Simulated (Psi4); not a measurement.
# C3HN (cyanoacetylene): M06-2X/def2-SVPD, part 1 of 2

Aim: the vertical singlet–triplet gap of C3HN (cyanoacetylene) at M06-2X/def2-SVPD, from 2 runs. 

The results are computed with Psi4 1.11.

4 further runs of the same task are left out: 4 set aside as unsound or not needed.

**What was measured.**

From NIST CCCBDB, for the gas: dipole moment 3.72 D.

How close the calculation comes is told below.

**1. The system as given**

The species is C3HN (5 atoms), meant as a singlet with charge 0. SMILES: `C#CC#N`. Geometry: relaxed at PBE0-D4/def2-TZVP.

Bond lengths: C1–C2 1.201 Å, C2–C3 1.369 Å, C3–N4 1.154 Å, C1–H5 1.066 Å. Angles: C1–C2–C3 180.0°, C2–C3–N4 180.0°, C2–C1–H5 179.9°.

**2. Energy and forces at M06-2X/def2-SVPD**

File c3hn.xyz:

```xyz
5
C3HN
C     -0.137800     1.253000     0.148800
C     -0.000300     0.068900     0.002100
C      0.157500    -1.280600    -0.165000
N      0.291100    -2.418400    -0.305600
H     -0.260600     2.303500     0.278300
```

File c3hn_ase.py:

```python
import numpy as np
from ase.calculators.psi4 import Psi4
from ase.io import read

mol = read('c3hn.xyz')
calc = Psi4(atoms=mol, method='m06-2x', basis='def2-SVPD', memory='1600MB', num_threads=1, charge=0, multiplicity=1, label='psi4-calc')
calc.psi4.set_options({'puream': True, 'e_convergence': 1e-09, 'd_convergence': 1e-08, 'scf_type': 'pk', 'dft_radial_points': 99, 'dft_spherical_points': 590})
mol.calc = calc

forces = mol.get_forces()
print(f'energy: {mol.get_potential_energy():.6f} eV')
print('forces / eV A^-1')
print(np.round(forces, 5))
```

Started as:

```
$ python c3hn_ase.py
```

psi4-calc.dat:

```text
gradient() will perform analytic gradient computation.

   => Loading Basis Set <=

    Name: DEF2-SVPD
    Role: ORBITAL
    Keyword: BASIS

         ---------------------------------------------------------
                                   SCF
                              RKS Reference
                        1 Threads,   1525 MiB Core
         ---------------------------------------------------------

  ==> Geometry <==

    Molecular point group: c1
    Full point group: C1

    Geometry (in Angstrom), charge = 0, multiplicity = 1:

       Center              X                  Y                   Z               Mass
    ------------   -----------------  -----------------  -----------------  -----------------
         C           -0.217125315094     1.861652460492     0.230509238378    12.000000000000
         C           -0.079625315094     0.677552460492     0.083809238378    12.000000000000
         C            0.078174684906    -0.671947539508    -0.083290761622    12.000000000000
         N            0.211774684906    -1.809747539508    -0.223890761622    14.003074004430
         H           -0.339925315094     2.912152460492     0.360009238378     1.007825032230

  Running in c1 symmetry.

  Rotational constants: A = 2142890.72636  B =      0.15322  C =      0.15322 [cm^-1]
  Rotational constants: A = 64242247808.19424  B =   4593.39162  C =   4593.39132 [MHz]
  Nuclear repulsion =   77.250015080974137

  Charge       = 0
  Multiplicity = 1
  Electrons    = 26
  Nalpha       = 13
  Nbeta        = 13

  ==> Algorithm <==

  SCF Algorithm Type is PK.
  DIIS enabled.
  MOM disabled.
  Fractional occupation disabled.
  Guess Type is SAD.
  Energy threshold   = 1.00e-09
  Density threshold  = 1.00e-08
  Integral threshold = 1.00e-12

  ==> Primary Basis <==

  Basis Set: DEF2-SVPD
    Blend: DEF2-SVPD
    Number of shells: 36
    Number of basis functions: 88
    Number of Cartesian functions: 96
    Spherical Harmonics?: true
    Max angular momentum: 2

  ==> DFT Potential <==

   => LibXC <=

    Version 7.1.2

   => Composite Functional: M06-2X <=

    Deriv               =              1
    GGA                 =           TRUE
    Meta                =           TRUE

    Exchange Hybrid     =           TRUE
    MP2 Hybrid          =          FALSE

   => Exchange Functionals <=

    1.0000   XC_HYB_MGGA_X_M06_2X

   => Exact (HF) Exchange <=

    0.5400               HF

   => Correlation Functionals <=

    1.0000   XC_MGGA_C_M06_2X

   => LibXC Density Thresholds  <==

    XC_MGGA_C_M06_2X:  1.00E-12
    XC_HYB_MGGA_X_M06_2X:  1.00E-15

   => Molecular Quadrature <=

    Radial Scheme          =       TREUTLER
    Pruning Scheme         =           NONE
    Nuclear Scheme         =       TREUTLER

    Blocking Scheme        =         OCTREE
    BS radius alpha        =              1
    Pruning alpha          =              1
    Radial Points          =             99
    Spherical Points       =            590
    Total Points           =         281040
    Total Blocks           =           2051
    Max Points             =            256
    Max Functions          =             87
    Weights Tolerance      =       1.00E-15

  ==> Integral Setup <==

  Using in-core PK algorithm.
   Calculation information:
      Number of atoms:                   5
      Number of AO shells:              36
      Number of primitives:             62
      Number of atomic orbitals:        96
      Number of basis functions:        88

      Integral cutoff                 1.00e-12
      Number of threads:                 1

  Performing in-core PK
  Using 15338972 doubles for integral storage.
  We computed 212976 shell quartets total.
  Whereas there are 222111 unique shell quartets.

  ==> DiskJK: Disk-Based J/K Matrices <==

    J tasked:                  Yes
    K tasked:                  Yes
    wK tasked:                  No
    Memory [MiB]:              457
    Schwarz Cutoff:          1E-12

  Cached 33.3% of DFT collocation blocks in 0.518 [GiB].

  Minimum eigenvalue in the overlap matrix is 2.5289247072E-05.
  Reciprocal condition number of the overlap matrix is 3.6072437948E-06.
    Using symmetric orthogonalization.

  ==> Pre-Iterations <==

  SCF Guess: Superposition of Atomic Densities via on-the-fly atomic UHF (no occupation information).

   -------------------------
    Irrep   Nso     Nmo
   -------------------------
     A         88      88
   -------------------------
    Total      88      88
   -------------------------

  ==> Iterations <==

                        Total Energy        Delta E     RMS |[F,P]|

   @RKS iter SAD:  -168.54908924689352   -1.68549e+02   0.00000e+00
   @RKS iter   1:  -169.27491984247246   -7.25831e-01   5.18511e-03 DIIS/ADIIS
   @RKS iter   2:  -169.27327021332479    1.64963e-03   5.52253e-03 DIIS/ADIIS
   @RKS iter   3:  -169.36763962780302   -9.43694e-02   1.88371e-03 DIIS/ADIIS
   @RKS iter   4:  -169.38061554242861   -1.29759e-02   2.25745e-04 DIIS/ADIIS
   @RKS iter   5:  -169.38077189200797   -1.56350e-04   1.02695e-04 DIIS/ADIIS
   @RKS iter   6:  -169.38080536763223   -3.34756e-05   3.74149e-05 DIIS
   @RKS iter   7:  -169.38081087294626   -5.50531e-06   7.94027e-06 DIIS
   @RKS iter   8:  -169.38081114937046   -2.76424e-07   5.50406e-07 DIIS
   @RKS iter   9:  -169.38081115120690   -1.83644e-09   7.31347e-08 DIIS
   @RKS iter  10:  -169.38081115123197   -2.50679e-11   1.25960e-08 DIIS
   @RKS iter  11:  -169.38081115123265   -6.82121e-13   1.74350e-09 DIIS
  Energy and wave function converged.

  ==> Post-Iterations <==

   Electrons on quadrature grid:
      Ntotal   =   26.0000000161 ; deviation = 1.605e-08

    Orbital Energies [Eh]
    ---------------------

    Doubly Occupied:

       1A    -14.797224     2A    -10.628141     3A    -10.619514
       4A    -10.616705     5A     -1.034232     6A     -0.904611
       7A     -0.761092     8A     -0.632744     9A     -0.482012
      10A     -0.482012    11A     -0.469303    12A     -0.378215
      13A     -0.378215

    Virtual:

      14A     -0.023319    15A     -0.023319    16A      0.028324
      17A      0.055649    18A      0.108651    19A      0.155649
      20A      0.155649    21A      0.187005    22A      0.222774
      23A      0.222774    24A      0.236348    25A      0.236348
      26A      0.262461    27A      0.266452    28A      0.266454
      29A      0.275097    30A      0.311230    31A      0.317892
      32A      0.317892    33A      0.343946    34A      0.346412
      35A      0.346412    36A      0.377404    37A      0.458741
      38A      0.458741    39A      0.469508    40A      0.469508
      41A      0.498522    42A      0.585738    43A      0.641517
      44A      0.641517    45A      0.658761    46A      0.658761
      47A      0.666469    48A      0.717848    49A      0.717848
      50A      0.823017    51A      0.965524    52A      0.965524
      53A      0.983460    54A      1.063820    55A      1.063820
      56A      1.073184    57A      1.105466    58A      1.167791
      59A      1.186023    60A      1.244291    61A      1.300971
      62A      1.300972    63A      1.462455    64A      1.505640
      65A      1.505648    66A      1.598780    67A      1.642378
      68A      1.642379    69A      1.686101    70A      1.695876
      71A      1.695894    72A      1.790399    73A      1.790400
      74A      2.032575    75A      2.032576    76A      2.051992
      77A      2.051993    78A      2.253816    79A      2.480981
      80A      2.480985    81A      2.678109    82A      2.678114
      83A      2.713332    84A      3.221638    85A      3.241613
      86A      3.241621    87A      3.626278    88A      4.104345

    Final Occupation by Irrep:
              A
    DOCC [    13 ]
    NA   [    13 ]
    NB   [    13 ]

  @RKS Final Energy:  -169.38081115123265

   => Energetics <=

    Nuclear Repulsion Energy =             77.2500150809741370
    One-Electron Energy =                -379.6498852281206382
    Two-Electron Energy =                 144.2588230415048258
    DFT Exchange-Correlation Energy =     -11.2397640455909791
    Empirical Dispersion Energy =           0.0000000000000000
    VV10 Nonlocal Energy =                  0.0000000000000000
    Total Energy =                       -169.3808111512326491

Computation Completed

Properties will be evaluated at   0.000000,   0.000000,   0.000000 [a0]

Properties computed using the SCF density matrix

 Multipole Moments:

 ------------------------------------------------------------------------------------
     Multipole            Electronic (a.u.)      Nuclear  (a.u.)        Total (a.u.)
 ------------------------------------------------------------------------------------

 L = 1.  Multiply by 2.5417464519 to convert [e a0] to [Debye]
 Dipole X            :          0.1439704           -0.3192847           -0.1753143
 Dipole Y            :         -1.2373317            2.7353105            1.4979788
 Dipole Z            :         -0.1530319            0.3381480            0.1851161
 Magnitude           :                                                    1.5195208

 ------------------------------------------------------------------------------------

	total time  =         27 seconds =       0.45 minutes

         ------------------------------------------------------------
                                   SCF GRAD
         ------------------------------------------------------------

  ==> Geometry <==

    Molecular point group: c1
    Full point group: C1

    Geometry (in Angstrom), charge = 0, multiplicity = 1:

       Center              X                  Y                   Z               Mass
    ------------   -----------------  -----------------  -----------------  -----------------
         C           -0.217125315094     1.861652460492     0.230509238378    12.000000000000
         C           -0.079625315094     0.677552460492     0.083809238378    12.000000000000
         C            0.078174684906    -0.671947539508    -0.083290761622    12.000000000000
         N            0.211774684906    -1.809747539508    -0.223890761622    14.003074004430
         H           -0.339925315094     2.912152460492     0.360009238378     1.007825032230

  Nuclear repulsion =   77.250015080974137

  ==> Basis Set <==

  Basis Set: DEF2-SVPD
    Blend: DEF2-SVPD
    Number of shells: 36
    Number of basis functions: 88
    Number of Cartesian functions: 96
    Spherical Harmonics?: true
    Max angular momentum: 2

  ==> DirectJKGrad: Integral-Direct SCF Gradients <==

    Gradient:                    1
    J tasked:                  Yes
    K tasked:                  Yes
    wK tasked:                  No
    Integrals threads:           1
    Schwarz Cutoff:          1E-12

  ==> DFT Potential <==

   => LibXC <=

    Version 7.1.2

   => Composite Functional: M06-2X <=

    Deriv               =              1
    GGA                 =           TRUE
    Meta                =           TRUE

    Exchange Hybrid     =           TRUE
    MP2 Hybrid          =          FALSE

   => Exchange Functionals <=

    1.0000   XC_HYB_MGGA_X_M06_2X

   => Exact (HF) Exchange <=

    0.5400               HF

   => Correlation Functionals <=

    1.0000   XC_MGGA_C_M06_2X

   => LibXC Density Thresholds  <==

    XC_MGGA_C_M06_2X:  1.00E-12
    XC_HYB_MGGA_X_M06_2X:  1.00E-15

   => Molecular Quadrature <=

    Radial Scheme          =       TREUTLER
    Pruning Scheme         =           NONE
    Nuclear Scheme         =       TREUTLER

    Blocking Scheme        =         OCTREE
    BS radius alpha        =              1
    Pruning alpha          =              1
    Radial Points          =             99
    Spherical Points       =            590
    Total Points           =         281040
    Total Blocks           =           2051
    Max Points             =            256
    Max Functions          =             87
    Weights Tolerance      =       1.00E-15

  -Total Gradient:
     Atom            X                  Y                   Z
    ------   -----------------  -----------------  -----------------
       1        0.000933347522    -0.007507728766    -0.000896663556
       2        0.000436075302    -0.004088948365    -0.000509897652
       3       -0.001824881804     0.015495866028     0.001895788529
       4       -0.000319969173     0.002906690106     0.000370926560
       5        0.000773125190    -0.006787030571    -0.000857820258

	total time  =          6 seconds =       0.10 minutes
```

The script printed:

```text
energy: -4609.086637 eV
forces / eV A^-1
[[-0.04799  0.38606  0.04611]
 [-0.02242  0.21026  0.02622]
 [ 0.09384 -0.79683 -0.09749]
 [ 0.01645 -0.14947 -0.01907]
 [-0.03976  0.349    0.04411]]
```

It took 35 s on 1 thread of AMD EPYC 7R43 (Zen 3), shared host; peak memory 0.87 GiB.

(Continued in part 2 of 2.)
